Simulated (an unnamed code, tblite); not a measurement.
# The cluster CuO₂: one state, many levels

Aim: run the doublet of the cluster CuO₂ at one geometry on many levels, and compare frontier levels, spin and run time.

Computed with the unnamed code, Gaussian basis. Level: as each input shows.

The runs, in order: GFN1-xTB, GFN2-xTB, PBE-D4/def2-TZVP, r2SCAN-D4/def2-TZVP, BHLYP-D4/def2-TZVP, revPBE-D4/def2-TZVP, B3LYP-D4/def2-TZVP, ωB97M-V/def2-TZVP, B2PLYP/def2-TZVP, ωB97X-V/def2-TZVP, HSE06-D4/def2-TZVP, LC-ωPBE(0.10)/def2-TZVP, LC-ωPBE(0.15)/def2-TZVP, LC-ωPBE(0.20)/def2-TZVP, LC-ωPBE(0.30)/def2-TZVP, PBE-D4/def2-SVP, PBE0-D4/def2-SVP, PBE0-D4/def2-QZVPP, HF/STO-3G, HF/6-31G, B3LYP-D4/6-31G, PBE0-D4/def2-TZVPD, PBE-D4/def2-TZVPD, r2SCAN-D4/def2-TZVPD, CCSD(T)/def2-TZVPP, MP2/def2-TZVP, RPA/def2-TZVP, MP2/def2-QZVPP, CCSD(T)/def2-TZVPD.

### Step 1. The relaxed structure

The doublet was relaxed beforehand with r2SCAN-D4/def2-TZVP. At that level it is the lowest of the isomers that a small search found.

3 atoms, charge 0, spin multiplicity 2.

Bond lengths: Cu1–O3 1.871 Å, O2–O3 1.272 Å. Angles: Cu1–O3–O2 117.1°.

No spin-orbit coupling is included.

PBE0-D4/def2-TZVP was run before; its log isn't repeated, and its numbers join the tables.

### Step 2. GFN1-xTB

Tight binding, by tblite at 300 K electronic temperature and without a spin-polarisation term:

```python
tblite.interface.Calculator('GFN1-xTB', numbers, positions, charge=0, uhf=1).singlepoint()
```

Energy -371.6596 eV.

### Step 3. GFN2-xTB

Tight binding, by tblite at 300 K electronic temperature and without a spin-polarisation term:

```python
tblite.interface.Calculator('GFN2-xTB', numbers, positions, charge=0, uhf=1).singlepoint()
```

Energy -321.8995 eV.

### Step 4. PBE-D4/def2-TZVP

start.molden holds the orbitals of an earlier run on this state, given as this run's starting guess.

The input, in.yaml:

```yaml
crystal:
  periodic: [false, false, false]
  atoms:
    - {symbol: Cu, position_ang: [-0.672232, -1.043450, 0.823068]}
    - {symbol: O, position_ang: [0.677778, 1.033599, -0.250898]}
    - {symbol: O, position_ang: [-0.005547, 0.009851, -0.572180]}
basis:
  gaussian: {orbitals: def2-TZVP, initial_orbitals: start.molden}
magnetization: {spin_polarized: true, initial_magnetization: 1}
hamiltonian: {xc: pbe, dispersion: d4}
scf: {omitted_lower_state_checks: [starts]}
output: {orbitals: {seedname: orbitals}}
```

Launch:

```
> dft run in.yaml --threads 2 --pin off --events-out ev --progress --plain --max-ram 4352MiB
```

The log of the run, cut to the lines that bear on the results:

```text
Functional definition: PBE
  name "PBE"
  cite "Perdew, Burke & Ernzerhof, Phys. Rev. Lett. 77, 3865 (1996) doi:10.1103/PhysRevLett.77.3865"
  parent pbe
[...]
755 factors; their error is unknown
[...]
mean field -48722.63991629 eV, -1790.5239915320 hartree, gradient 1.4e-5 eV, S^2 0.904309; 0 other end points of the search recorded, 0 dependent functions left out
reference -48722.63995995 eV, -1790.5239931365 hartree; 23, 22 occupied and 84, 85 virtual orbitals, 755 factors
Total energy: -48722.67979808 eV, -1790.5254571607 hartree
Checks for a lower state left out: starts
```

Wall time 1.7 s (2 threads of Arm Neoverse V2, shared host).

From the report: HOMO -4.91 eV, LUMO -3.97 eV (over both spins); ⟨S²⟩ 0.904 (pure: 0.75). Doubts: spin contamination.

### Step 5. r2SCAN-D4/def2-TZVP

in.yaml, as its differences from that of step 4:

```diff
@@ -9,4 +9,4 @@
 magnetization: {spin_polarized: true, initial_magnetization: 1}
-hamiltonian: {xc: pbe, dispersion: d4}
+hamiltonian: {xc: r2scan, dispersion: d4}
 scf: {omitted_lower_state_checks: [starts]}
-output: {orbitals: {seedname: orbitals}}
+output: {forces: true, orbitals: {seedname: orbitals}}
```

The command is unchanged.

The log of the run:

```text
Functional definition: r2SCAN
  name "r2SCAN"
  cite "Furness, Kaplan, Ning, Perdew & Sun, J. Phys. Chem. Lett. 11, 8208 (2020) doi:10.1021/acs.jpclett.0c02405"
  cite "Furness, Kaplan, Ning, Perdew & Sun, J. Phys. Chem. Lett. 11, 9248 (2020) doi:10.1021/acs.jpclett.0c03077"
  parent r2scan
  parameter k0 = 0.174
  parameter k1 = 0.065
  parameter a1 = 4.9479
  exchange = r2scan_x(k0 = k0, k1 = k1, a1 = a1)
  correlation = r2scan_c
these checks for a lower state are left out or cut short: starts
755 factors; their error is unknown
mean field evaluation 1: about -48730.5999 eV, gradient 4.3e0 eV
mean field evaluation 2: about -48730.7030 eV, gradient 3.7e-1 eV
mean field evaluation 4: about -48730.6788 eV, gradient 1.6e-1 eV
mean field evaluation 8: about -48730.6789 eV, gradient 5.1e-5 eV
mean field -48730.67893396 eV, -1790.8194199825 hartree, gradient 5.1e-5 eV, S^2 1.103929; 0 other end points of the search recorded, 0 dependent functions left out
the calculation of the forces begins
reference -48730.67895349 eV, -1790.8194207001 hartree; 23, 22 occupied and 84, 85 virtual orbitals, 755 factors
Total energy: -48730.68734368 eV, -1790.8197290341 hartree
Atom 0 at    -0.672232    -1.043450     0.823068 Å, force    -0.000333    -0.000511     0.000190 eV/Å
Atom 1 at     0.677778     1.033599    -0.250898 Å, force     0.000470     0.000720    -0.000274 eV/Å
Atom 2 at    -0.005547     0.009851    -0.572180 Å, force    -0.000136    -0.000209     0.000084 eV/Å
Dipole moment:    -0.248498    -0.386473     0.327755 e Å
Checks for a lower state left out: starts
```

Wall time 4.3 s (2 threads of Arm Neoverse V2, shared host).

Report: HOMO -5.06 eV, LUMO -3.77 eV (over both spins); ⟨S²⟩ 1.104 (pure: 0.75). Doubts: spin contamination.

### Step 6. BHLYP-D4/def2-TZVP

in.yaml, as its differences from that of step 5:

```diff
@@ -9,4 +9,4 @@
 magnetization: {spin_polarized: true, initial_magnetization: 1}
-hamiltonian: {xc: r2scan, dispersion: d4}
+hamiltonian: {xc: {name: BHLYP}, dispersion: d4}
 scf: {omitted_lower_state_checks: [starts]}
-output: {forces: true, orbitals: {seedname: orbitals}}
+output: {orbitals: {seedname: orbitals}}
```

Launched as before.

The log of the run, cut to the lines that bear on the results:

```text
Functional definition: BHLYP
  name "BHLYP"
  cite "Becke, J. Chem. Phys. 98, 1372 (1993) doi:10.1063/1.464304"
  cite "Becke, Phys. Rev. A 38, 3098 (1988) doi:10.1103/PhysRevA.38.3098"
  cite "Lee, Yang & Parr, Phys. Rev. B 37, 785 (1988) doi:10.1103/PhysRevB.37.785"
[...]
922 factors; their error is unknown
[...]
mean field -48728.85611392 eV, -1790.7524325816 hartree, gradient 1.1e-5 eV, S^2 0.826888; 0 other end points of the search recorded, 0 dependent functions left out
reference -48728.85625250 eV, -1790.7524376743 hartree; 23, 22 occupied and 84, 85 virtual orbitals, 922 factors
Total energy: -48728.90758687 eV, -1790.7543241777 hartree
Checks for a lower state left out: starts
```

Run time: 5 s. Hardware: 2 threads of Arm Neoverse V2, shared host.

From the report: HOMO -6.36 eV, LUMO -2.27 eV (over both spins); ⟨S²⟩ 0.827 (pure: 0.75).

### Step 7. revPBE-D4/def2-TZVP

in.yaml, as its differences from that of step 6:

```diff
@@ -9,3 +9,3 @@
 magnetization: {spin_polarized: true, initial_magnetization: 1}
-hamiltonian: {xc: {name: BHLYP}, dispersion: d4}
+hamiltonian: {xc: {name: revPBE}, dispersion: d4}
 scf: {omitted_lower_state_checks: [starts]}
```

The command is unchanged.

The log of the run, cut to the lines that bear on the results:

```text
Functional definition: revPBE
  name "revPBE"
  cite "Zhang & Yang, Phys. Rev. Lett. 80, 890 (1998) doi:10.1103/PhysRevLett.80.890"
  cite "Perdew, Burke & Ernzerhof, Phys. Rev. Lett. 77, 3865 (1996) doi:10.1103/PhysRevLett.77.3865"
[...]
755 factors; their error is unknown
[...]
mean field -48729.44457830 eV, -1790.7740582487 hartree, gradient 1.6e-5 eV, S^2 0.927718; 0 other end points of the search recorded, 0 dependent functions left out
reference -48729.44463304 eV, -1790.7740602602 hartree; 23, 22 occupied and 84, 85 virtual orbitals, 755 factors
Total energy: -48729.57348645 eV, -1790.7787955357 hartree
Checks for a lower state left out: starts
```

Run time: 1.7 s. Hardware: 2 threads of Arm Neoverse V2, shared host.

HOMO -4.82 eV, LUMO -3.85 eV (over both spins); ⟨S²⟩ 0.928 (pure: 0.75). Doubts: spin contamination.

### Step 8. B3LYP-D4/def2-TZVP

in.yaml, as its differences from that of step 7:

```diff
@@ -9,3 +9,3 @@
 magnetization: {spin_polarized: true, initial_magnetization: 1}
-hamiltonian: {xc: {name: revPBE}, dispersion: d4}
+hamiltonian: {xc: {name: B3LYP}, dispersion: d4}
 scf: {omitted_lower_state_checks: [starts]}
```

The command is unchanged.

The log of the run, cut to the lines that bear on the results:

```text
Functional definition: B3LYP
  name "B3LYP"
  cite "Stephens, Devlin, Chabalowski & Frisch, J. Phys. Chem. 98, 11623 (1994) doi:10.1021/j100096a001"
  cite "Becke, Phys. Rev. A 38, 3098 (1988) doi:10.1103/PhysRevA.38.3098"
  cite "Lee, Yang & Parr, Phys. Rev. B 37, 785 (1988) doi:10.1103/PhysRevB.37.785"
  cite "Vosko, Wilk & Nusair, Can. J. Phys. 58, 1200 (1980) doi:10.1139/p80-159"
[...]
844 factors; their error is unknown
[...]
mean field -48734.20810848 eV, -1790.9491147539 hartree, gradient 6.0e-6 eV, S^2 0.937721; 0 other end points of the search recorded, 0 dependent functions left out
reference -48734.20831444 eV, -1790.9491223227 hartree; 23, 22 occupied and 84, 85 virtual orbitals, 844 factors
Total energy: -48734.27428618 eV, -1790.9515467394 hartree
Checks for a lower state left out: starts
```

Run time: 2.5 s. Hardware: 2 threads of Arm Neoverse V2, shared host.

From the report: HOMO -5.49 eV, LUMO -3.27 eV (over both spins); ⟨S²⟩ 0.938 (pure: 0.75). Doubts: spin contamination.

### Step 9. ωB97M-V/def2-TZVP

in.yaml, as its differences from that of step 8:

```diff
@@ -9,3 +9,3 @@
 magnetization: {spin_polarized: true, initial_magnetization: 1}
-hamiltonian: {xc: {name: B3LYP}, dispersion: d4}
+hamiltonian: {xc: {name: wB97M-V}}
 scf: {omitted_lower_state_checks: [starts]}
```

Launched as before.

The log of the run, cut to the lines that bear on the results:

```text
Functional definition: wB97M-V
  name "wB97M-V"
  cite "Mardirossian & Head-Gordon, J. Chem. Phys. 144, 214110 (2016) doi:10.1063/1.4952647"
  cite "Becke, J. Chem. Phys. 107, 8554 (1997) doi:10.1063/1.475007"
  cite "Vydrov & Van Voorhis, J. Chem. Phys. 133, 244103 (2010) doi:10.1063/1.3521275"
  # Of w^i u^j: cxij and so on, Table III.
[...]
  gx(w, u) = 1 - cx + cx01*u + cx10*w
[...]
833 factors; their error is unknown
134 factors; integrals over basis functions are off by at most 5.3e-5 eV
[...]
mean field -48729.11973242 eV, -1790.7621203829 hartree, gradient 1.7e-5 eV, S^2 0.784761; 0 other end points of the search recorded, 0 dependent functions left out
reference -48729.11977630 eV, -1790.7621219955 hartree; 23, 22 occupied and 84, 85 virtual orbitals, 833 factors
Total energy: -48729.11977630 eV, -1790.7621219955 hartree
Checks for a lower state left out: starts
```

Wall time 20 s (2 threads of Arm Neoverse V2, shared host).

Report: HOMO -7.42 eV, LUMO -1.41 eV (over both spins); ⟨S²⟩ 0.785 (pure: 0.75).

### Step 10. B2PLYP/def2-TZVP

in.yaml, as its differences from that of step 9:

```diff
@@ -9,4 +9,4 @@
 magnetization: {spin_polarized: true, initial_magnetization: 1}
-hamiltonian: {xc: {name: wB97M-V}}
+hamiltonian: {xc: {name: B2PLYP}}
+correlation: {frozen_orbitals: {Cu: 9, O: 1}}
 scf: {omitted_lower_state_checks: [starts]}
-output: {orbitals: {seedname: orbitals}}
```

Launched as before.

The log of the run, cut to the lines that bear on the results:

```text
Functional definition: B2PLYP
  name "B2PLYP"
  cite "Grimme, J. Chem. Phys. 124, 034108 (2006) doi:10.1063/1.2148954"
  cite "Becke, Phys. Rev. A 38, 3098 (1988) doi:10.1103/PhysRevA.38.3098"
  cite "Lee, Yang & Parr, Phys. Rev. B 37, 785 (1988) doi:10.1103/PhysRevB.37.785"
[...]
888 factors; integrals over basis functions are off by at most 8.1e-4 eV
[...]
mean field -48714.02973405 eV, -1790.2075731709 hartree, gradient 3.8e-6 eV, S^2 0.845076; 0 other end points of the search recorded, 0 dependent functions left out
11 core orbitals not correlated: weight in the atoms' cores, before any rotation towards them, 1.000 or more for the frozen orbitals, at most 0.000 for the correlated occupied ones
reference -48714.02986440 eV, -1790.2075779612 hartree; 12, 11 occupied and 84, 85 virtual orbitals, 888 factors
second order -29.37384429 eV of doubles, -0.00000000 eV of singles
Total energy: -48721.96080236 eV, -1790.4990345554 hartree
Checks for a lower state left out: starts
```

Wall time 3.8 s (2 threads of Arm Neoverse V2, shared host).

⟨S²⟩ 0.845 (pure: 0.75).

### Step 11. ωB97X-V/def2-TZVP

in.yaml, as its differences from that of step 10:

```diff
@@ -9,4 +9,4 @@
 magnetization: {spin_polarized: true, initial_magnetization: 1}
-hamiltonian: {xc: {name: B2PLYP}}
-correlation: {frozen_orbitals: {Cu: 9, O: 1}}
+hamiltonian: {xc: {name: wB97X-V}}
 scf: {omitted_lower_state_checks: [starts]}
+output: {orbitals: {seedname: orbitals}}
```

Same command.

The log of the run, cut to the lines that bear on the results:

```text
Functional definition: wB97X-V
  name "wB97X-V"
  cite "Mardirossian & Head-Gordon, Phys. Chem. Chem. Phys. 16, 9904 (2014) doi:10.1039/C3CP54374A"
  cite "Becke, J. Chem. Phys. 107, 8554 (1997) doi:10.1063/1.475007"
  cite "Vydrov & Van Voorhis, J. Chem. Phys. 133, 244103 (2010) doi:10.1063/1.3521275"
[...]
      + integral(e_c_pw_opposite_spin*poly(b97_u_opposite, cos0, cos1)) + vv10(b, c)
[...]
833 factors; their error is unknown
134 factors; integrals over basis functions are off by at most 5.3e-5 eV
[...]
mean field -48726.75251721 eV, -1790.6751268285 hartree, gradient 2.5e-5 eV, S^2 0.792693; 0 other end points of the search recorded, 0 dependent functions left out
reference -48726.75251650 eV, -1790.6751268022 hartree; 23, 22 occupied and 84, 85 virtual orbitals, 833 factors
Total energy: -48726.75251650 eV, -1790.6751268022 hartree
Checks for a lower state left out: starts
```

It took 15 s on 2 threads of Arm Neoverse V2, shared host.

Report: HOMO -7.41 eV, LUMO -1.04 eV (over both spins); ⟨S²⟩ 0.793 (pure: 0.75).

### Step 12. HSE06-D4/def2-TZVP

in.yaml, as its differences from that of step 11:

```diff
@@ -9,3 +9,3 @@
 magnetization: {spin_polarized: true, initial_magnetization: 1}
-hamiltonian: {xc: {name: wB97X-V}}
+hamiltonian: {xc: hse06, dispersion: d4}
 scf: {omitted_lower_state_checks: [starts]}
```

Launched as before.

The log of the run, cut to the lines that bear on the results:

```text
Functional definition: HSE06
  name "HSE06"
  cite "Heyd, Scuseria & Ernzerhof, J. Chem. Phys. 118, 8207 (2003) doi:10.1063/1.1564060"
  cite "Krukau, Vydrov, Izmaylov & Scuseria, J. Chem. Phys. 125, 224106 (2006) doi:10.1063/1.2404663"
  cite "Heyd & Scuseria, J. Chem. Phys. 120, 7274 (2004) doi:10.1063/1.1668634"
  cite "Ernzerhof & Perdew, J. Chem. Phys. 109, 3313 (1998) doi:10.1063/1.476928"
[...]
844 factors; their error is unknown
47 factors; integrals over basis functions are off by at most 5.7e-6 eV
[...]
mean field -48721.59560299 eV, -1790.4856137261 hartree, gradient 2.0e-5 eV, S^2 0.949530; 0 other end points of the search recorded, 0 dependent functions left out
reference -48721.59564924 eV, -1790.4856154258 hartree; 23, 22 occupied and 84, 85 virtual orbitals, 844 factors
Total energy: -48721.62627688 eV, -1790.4867409711 hartree
Checks for a lower state left out: starts
```

Run time: 2.4 s. Hardware: 2 threads of Arm Neoverse V2, shared host.

Report: HOMO -5.08 eV, LUMO -3.28 eV (over both spins); ⟨S²⟩ 0.950 (pure: 0.75). Doubts: spin contamination.

(Continued in part 2 of 3.)
